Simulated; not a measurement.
**C₃H₄S₃: trial inputs and their diagnosis**

Aim: try 3 inputs for C₃H₄S₃ as typed, read how each ends, and find what has to change.

The runs use an electronic-structure code, Gaussian basis; the settings change from run to run.

## Step 1: The molecule

The structure was relaxed beforehand with PBE0-D4/def2-TZVP.

SMILES `S=C1SCCS1`, 10 atoms, charge 0, spin multiplicity 1.

Atoms are counted from 1 here; the program's logs count them from 0.

Bond lengths: S1–C2 1.625 Å, C2–S3 1.740 Å, C2–S6 1.740 Å, S3–C4 1.806 Å, C4–C5 1.513 Å, C4–H7 1.092 Å, C4–H8 1.092 Å, C5–S6 1.806 Å, C5–H9 1.092 Å, C5–H10 1.092 Å. Angles: S1–C2–S3 123.2°, S1–C2–S6 123.2°, S3–C2–S6 113.6°, C2–S3–C4 97.0°, S3–C4–C5 107.5°, S3–C4–H7 108.3°, S3–C4–H8 108.9°, C5–C4–H7 111.6°, C5–C4–H8 111.3°, H7–C4–H8 109.1°, C4–C5–S6 107.5°, C4–C5–H9 111.3°, C4–C5–H10 111.6°, S6–C5–H9 108.9°, S6–C5–H10 108.3°, H9–C5–H10 109.1°, C2–S6–C5 97.0°.

## Step 2: Attempt 1

The input, in.yaml:

```yaml
crystal:
  periodic: [false, false, false]
  atoms:
    - {symbol: S, position_ang: [-1.204484, 2.062742, 2.367861]}
    - {symbol: h, position_ang: [-0.622356, 1.065894, 1.223524]}
    - {symbol: S, position_ang: [-0.770047, -0.665666, 1.303265]}
    - {symbol: C, position_ang: [0.358154, -1.046389, -0.054837]}
    - {symbol: C, position_ang: [0.220991, 0.054565, -1.083645]}
    - {symbol: S, position_ang: [0.207828, 1.628643, -0.197960]}
    - {symbol: H, position_ang: [0.082189, -2.019060, -0.466668]}
    - {symbol: H, position_ang: [1.376214, -1.100304, 0.336262]}
    - {symbol: H, position_ang: [-0.709511, -0.041519, -1.646895]}
    - {symbol: H, position_ang: [1.061011, 0.061103, -1.780908]}
basis:
  gaussian: {orbitals: cc-pVTZ}
magnetization: {spin_polarized: true, initial_magnetization: 2}
hamiltonian: {xc: {name: SVWN5}}
output: {forces: true}
```

On the command line:

```
dft run in.yaml --threads 4 --pin off --events-out ev --progress --plain --max-ram 10444MiB
```

The log of the run:

```text
Error: YAML parse error: error: line 5 column 16: `h` is not an element symbol (H … Og, case-exact)
 --> <input>:5:16
  |
3 |   atoms:
4 |     - {symbol: S, position_ang: [-1.204484, 2.062742, 2.367861]}
5 |     - {symbol: h, position_ang: [-0.622356, 1.065894, 1.223524]}
  |                ^ `h` is not an element symbol (H … Og, case-exact)
6 |     - {symbol: S, position_ang: [-0.770047, -0.665666, 1.303265]}
7 |     - {symbol: C, position_ang: [0.358154, -1.046389, -0.054837]}
  |
```

It took 0.05 s on 4 threads of Arm Neoverse V1, shared host.

**Diagnosis.** The program refused the input. An element symbol is wrong. It also asks for charge 0 and multiplicity 3, another species or state than the molecule above. Fix: correct the symbol.

## Step 3: Attempt 2

The input, in.yaml:

```yaml
crystal:
  periodic: [false, false, false]
  atoms:
    - {symbol: S, position_ang: [-1.204484, 2.062742, 2.367861]}
    - {symbol: C, position_ang: [-0.622356, 1.065894, 1.223524]}
    - {symbol: S, position_ang: [-0.770047, -0.665666, 1.303265]}
    - {symbol: C, position_ang: [0.358154, -1.046389, -0.054837]}
    - {symbol: C, position_ang: [0.220991, 0.054565, -1.083645]}
    - {symbol: S, position_ang: [0.207828, 1.628643, -0.197960]}
    - {symbol: H, position_ang: [0.082189, -2.019060, -0.466668]}
    - {symbol: H, position_ang: [1.376214, -1.100304, 0.336262]}
    - {symbol: H, position_ang: [-0.709511, -0.041519, -1.646895]}
    - {symbol: H, position_ang: [1.061011, 0.061103, -1.780908]}
basis:
  gaussian: {orbitals: "6-31++G**", fitting: {mean_field: def2-universal-jkfit}}
magnetization: {spin_polarized: true, initial_magnetization: 6}
hamiltonian: {xc: {name: SPW92}}
```

The command is unchanged.

The log of the run:

```text
Functional definition: SPW92
  name "SPW92"
  cite "Dirac, Proc. Camb. Phil. Soc. 26, 376 (1930) doi:10.1017/S0305004100016108"
  cite "Slater, Phys. Rev. 81, 385 (1951) doi:10.1103/PhysRev.81.385"
  cite "Perdew & Wang, Phys. Rev. B 45, 13244 (1992) doi:10.1103/PhysRevB.45.13244"
  exchange = slater_x
  correlation = pw_c
681 factors; integrals over basis functions are off by at most 2.0e-1 eV
mean field evaluation 1: about -35497.5729 eV, gradient 7.6e1 eV
mean field evaluation 2: about -35240.0578 eV, gradient 1.8e2 eV
mean field evaluation 4: about -35475.1852 eV, gradient 8.0e1 eV
mean field evaluation 8: about -35527.4704 eV, gradient 7.6e-1 eV
mean field evaluation 16: about -35527.4755 eV, gradient 1.8e-3 eV
mean field evaluation 32: about -35526.3939 eV, gradient 1.9e0 eV
mean field evaluation 64: about -35526.8209 eV, gradient 4.4e0 eV
mean field -35527.47550246 eV, -1305.6106433274 hartree, gradient 1.4e-5 eV, S^2 12.003204; 10 other end points of the search recorded, 0 dependent functions left out
reference -35527.47554320 eV, -1305.6106448249 hartree; 38, 32 occupied and 112, 118 virtual orbitals, 681 factors
Total energy: -35527.47554320 eV, -1305.6106448249 hartree
```

It took 6 s on 4 threads of Arm Neoverse V1, shared host.

What is wrong: The run converged, but a converged run isn't a right one. The spin is set far too high for this molecule. It asks for 6 unpaired electrons; the ground state has 0. Its energy belongs to an excited spin state, not the ground state. Fix: set initial_magnetization back to that of the ground state.

## Step 4: Attempt 3

The input, in.yaml:

```yaml
crystal:
  periodic: [false, false, false]
  atoms:
    - {symbol: S, position_ang: [-1.204484, 2.062742, 2.367861]}
    - {symbol: C, position_ang: [-0.622356, 1.065894, 1.223524]}
    - {symbol: S, position_ang: [-0.770047, -0.665666, 1.303265]}
    - {symbol: C, position_ang: [0.358154, -1.046389, -0.054837]}
    - {symbol: C, position_ang: [0.220991, 0.054565, -1.083645]}
    - {symbol: S, position_ang: [0.207828, 1.628643, -0.197960]}
    - {symbol: H, position_ang: [0.082189, -2.019060, -0.466668]}
    - {symbol: H, position_ang: [1.376214, -1.100304, 0.336262]}
    - {symbol: H, position_ang: [-0.709511, -0.041519, -1.646895]}
    - {symbol: H, position_ang: [1.061011, 0.061103, -1.780908]}
basis:
  gaussian: {orbitals: LANL2DZ}
total_charge: 1
magnetization: {spin_polarized: true, initial_magnetization: 1}
hamiltonian: {xc: {name: RPBE}}
output: {forces: true}
```

The command is unchanged.

The log of the run:

```text
Error: <dir> can't be read: No such file or directory (os error 2)
```

Wall time 0.05 s (4 threads of Arm Neoverse V1, shared host).

Diagnosis: The program refused the input before any cycle. It says: «<dir> can't be read: No such file or directory (os error 2)» The basis set isn't in the library under that name. Remedy: name a listed orbital basis. The input also asks for charge 1 and multiplicity 2, not those of the species named.

## Step 5: How the tries ended

| attempt | level | ended | cause | time |
| --- | --- | --- | --- | --- |
| 1 | SVWN5/cc-pVTZ | refused | an element symbol is wrong | 0.05 s |
| 2 | SPW92/6-31++G** | converged | the spin is set far too high for this molecule | 6 s |
| 3 | RPBE/LANL2DZ | refused | the basis set isn't in the library under that name | 0.05 s |

2 refused, 1 converged. A refusal costs no computing time. The dangerous case is the input that converges on a wrong geometry, charge, spin, basis or grid: often only a look at the input shows it.
